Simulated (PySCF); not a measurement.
**SiH (SMILES [SiH]): UB2PLYP/def2-SVP**

What is the vertical ionisation energy of SiH at UB2PLYP/def2-SVP? Input form: a Python script.

Program for the calculation: PySCF 2.14.0.

14 further runs of the same task are left out: 1 that didn't finish, 13 set aside as unsound or not needed.

### Step 1. The structure to begin with

The species is SiH (2 atoms), meant as a doublet with charge 0. As SMILES, `[SiH]`. Geometry: relaxed at GFN2-xTB.

Bond lengths: Si1–H2 1.517 Å.

### Step 2. The energy at UB2PLYP/def2-SVP

mol.xyz

```xyz
2
HSi
Si     0.000000     0.000000     0.000000
H      0.000000     0.000000     1.516560
```

calc.py

```python
from pyscf import gto, dft, mp

system = gto.Mole()
system.atom = 'mol.xyz'
system.max_memory = 1860
system.spin = 1
system.basis = 'def2-svp'
system.charge = 0
system.verbose = 4
system.build()

mf = dft.UKS(system, xc='0.53*HF + 0.47*B88, 0.73*LYP')
mf.grids.level = 5
mf.conv_tol = 1e-10
mf.kernel()
if not mf.converged:
    mf = mf.newton().run(mf.mo_coeff, mf.mo_occ)

pt = mp.MP2(mf, frozen=5).run()
e_final = mf.e_tot + 0.27 * pt.e_corr
print('PT2 part  %.8f' % (0.27 * pt.e_corr))
print('E = %.10f Eh' % e_final)
```

Command:

```console
$ OMP_NUM_THREADS=1 python calc.py
```

Output:

```text
PySCF version 2.14.0

[INPUT] num. atoms = 2
[INPUT] num. electrons = 15
[INPUT] charge = 0
[INPUT] spin (= nelec alpha-beta = 2S) = 1
[INPUT] symmetry False subgroup None
[INPUT] Mole.unit = angstrom
[INPUT] Symbol           X                Y                Z      unit          X                Y                Z       unit  Magmom
[INPUT]  1 Si     0.000000000000   0.000000000000   0.000000000000 AA    0.000000000000   0.000000000000   0.000000000000 Bohr   0.0
[INPUT]  2 H      0.000000000000   0.000000000000   1.516560000000 AA    0.000000000000   0.000000000000   2.865883051470 Bohr   0.0

nuclear repulsion = 4.88505628058237
number of shells = 11
number of NR pGTOs = 43
number of NR cGTOs = 23
basis = def2-svp
ecp = {}

******** <class 'pyscf.dft.uks.UKS'> ********
method = UKS
initial guess = minao
damping factor = 0
level_shift factor = 0
DIIS = <class 'pyscf.scf.diis.CDIIS'>
diis_start_cycle = 1
diis_space = 8
diis_damp = 0
SCF conv_tol = 1e-10
SCF conv_tol_grad = None
SCF max_cycles = 50
direct_scf = True
direct_scf_tol = 1e-13
number electrons alpha = 8  beta = 7
XC library pyscf.dft.libxc version 7.0.0
    S. Lehtola, C. Steigemann, M. J.T. Oliveira, and M. A.L. Marques.,  SoftwareX 7, 1–5 (2018)
XC functionals = 0.53*HF + 0.47*B88, 0.73*LYP
    A. D. Becke.,  Phys. Rev. A 38, 3098 (1988)
    C. Lee, W. Yang, and R. G. Parr.,  Phys. Rev. B 37, 785 (1988)
    B. Miehlich, A. Savin, H. Stoll, and H. Preuss.,  Chem. Phys. Lett. 157, 200 (1989)
radial grids:
    Treutler-Ahlrichs [JCP 102, 346 (1995); DOI:10.1063/1.469408] (M4) radial grids

becke partition: Becke, JCP 88, 2547 (1988); DOI:10.1063/1.454033
pruning grids: <function nwchem_prune>
grids dens level: 5
symmetrized grids: False
atomic radii adjust function: <function treutler_atomic_radii_adjust>
small_rho_cutoff = 0
Set gradient conv threshold to 1e-05
tot grids = 67096
init E= -289.539052517897

[... the frontier-level lines of each cycle are left out ...]


cycle= 1 E= -289.733818033779  delta_E= -0.195  |g|= 0.0796  |ddm|= 0.959
cycle= 2 E= -289.740231779625  delta_E= -0.00641  |g|= 0.0221  |ddm|= 0.196
cycle= 3 E= -289.740727274339  delta_E= -0.000495  |g|= 0.00612  |ddm|= 0.0654
cycle= 4 E= -289.740788938089  delta_E= -6.17e-05  |g|= 0.00115  |ddm|= 0.0189
cycle= 5 E= -289.740791935203  delta_E= -3e-06  |g|= 0.000342  |ddm|= 0.00482
cycle= 6 E= -289.740792280027  delta_E= -3.45e-07  |g|= 0.000136  |ddm|= 0.0018
cycle= 7 E= -289.740792344158  delta_E= -6.41e-08  |g|= 5.53e-05  |ddm|= 0.000814
cycle= 8 E= -289.74079235513  delta_E= -1.1e-08  |g|= 1.2e-05  |ddm|= 0.000389
cycle= 9 E= -289.740792355526  delta_E= -3.96e-10  |g|= 1.33e-06  |ddm|= 6.11e-05
cycle= 10 E= -289.74079235553  delta_E= -4.09e-12  |g|= 2.26e-07  |ddm|= 6.33e-06
Extra cycle  E= -289.740792355531  delta_E= -4.55e-13  |g|= 8.46e-08  |ddm|= 1.06e-06
converged SCF energy = -289.740792355531  <S^2> = 0.75644522  2S+1 = 2.0064349

******** <class 'pyscf.mp.ump2.UMP2'> ********
nocc = (np.int64(3), np.int64(2)), nmo = (18, 18)
frozen orbitals 5
E(UMP2) = -289.82245123998  E_corr = -0.0816588844492528
E(SCS-UMP2) = -289.830697570641  E_corr = -0.0899052151103802
E_corr(same-spin) = -0.00932936103314209
E_corr(oppo-spin) = -0.0723295234161107
PT2 part  -0.02204790
E = -289.7628402543 Eh
```

Wall time 2.1 s (1 thread of Arm Neoverse V1, shared host); peak memory 0.19 GiB.

### Step 3. The singlet cation

job.py

```python
from pyscf import gto, dft, mp

molecule = gto.M(
    atom='''
Si   0.000000   0.000000   0.000000
H    0.000000   0.000000   1.516560
''',
    basis='def2-svp',
    charge=1,
    spin=0,
    verbose=3,
    max_memory=1860,
)

calc0 = dft.RKS(molecule)
calc0.xc = '0.53*HF + 0.47*B88, 0.73*LYP'
calc0.grids.level = 5
calc0.conv_tol = 1e-10
calc0.kernel()
if not calc0.converged:
    calc0 = calc0.newton().run(calc0.mo_coeff, calc0.mo_occ)

pt = mp.MP2(calc0, frozen=5).run()
e_final = calc0.e_tot + 0.27 * pt.e_corr
print('PT2 part  %.8f' % (0.27 * pt.e_corr))
print('E(%s) = %.9f' % ('B2PLYP', e_final))
```

Command:

```console
$ OMP_NUM_THREADS=1 python job.py
```

Output:

```text
converged SCF energy = -289.4554427855
E(RMP2) = -289.530199880086  E_corr = -0.0747570945863699
E(SCS-RMP2) = -289.541615561134  E_corr = -0.0861727756344588
PT2 part  -0.02018442
E(B2PLYP) = -289.475627201
```

It took 1.3 s on 1 thread of Arm Neoverse V1, shared host; peak memory 0.17 GiB.

### Step 4. Outcome

Level: UB2PLYP/def2-SVP, 5 core orbitals frozen.

```
                                                             quantity          value
                                            doublet SiH: total energy  -289.76284 Eh
                                doublet SiH: dipole moment (SCF part)         0.29 D
doublet SiH: HOMO energy (SCF part's orbitals) (highest over α and β)       -6.27 eV
 doublet SiH: LUMO energy (SCF part's orbitals) (lowest over α and β)       -1.82 eV
                                                    doublet SiH: ⟨S²⟩          0.756
                                         singlet cation: total energy  -289.47563 Eh
                    singlet cation: HOMO energy (SCF part's orbitals)      -16.37 eV
                    singlet cation: LUMO energy (SCF part's orbitals)       -9.20 eV
                  singlet cation: HOMO–LUMO gap (SCF part's orbitals)        7.17 eV
                   vertical ionisation energy (to the singlet cation)       7.815 eV
```

**Reading.** Removing an electron at fixed nuclei costs 7.82 eV (180 kcal/mol). 
